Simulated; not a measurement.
Zn3N2 (anti-bixbyite, space group No. 206), the unnamed program at the r²SCAN level (PAW), all energies at zero smearing, with the estimated change up to a 700 eV cutoff added, with one set of potentials and settings (totals compare only within such a set). Cell of 40 atoms (24 Zn, 16 N): -85974.316 eV.

```
element                reference phase  E (eV/atom)
-------  -----------------------------  -----------
Zn       P6_3/mmc, 2 atoms in the cell   -3325.6729
N            Pa-3, 8 atoms in the cell    -384.8315
```

Formation energy per atom, worked out: (-85974.316 − 24×(-3325.6729) − 16×(-384.8315))/40 = -0.022 eV/atom (-2 kJ per mol of atoms), at 0 K, without zero-point energy or fitted corrections.

Measured, for comparison: ΔH_f (eV/atom) -0.05 [room temperature; 298 K; as given in Rico Friedrich, Stefano Curtarolo, The Journal of Chemical Physics (2024), arXiv:2310.18187] against -0.02. The calculation is for a static lattice.

Space group Ia-3 (anti-bixbyite). The r²SCAN relaxation kept the symmetry of its start. The references are the lowest solids computed at this level, not always the standard phases (solids in place of the gases).

Potentials: the later of the program's two PAW sets.
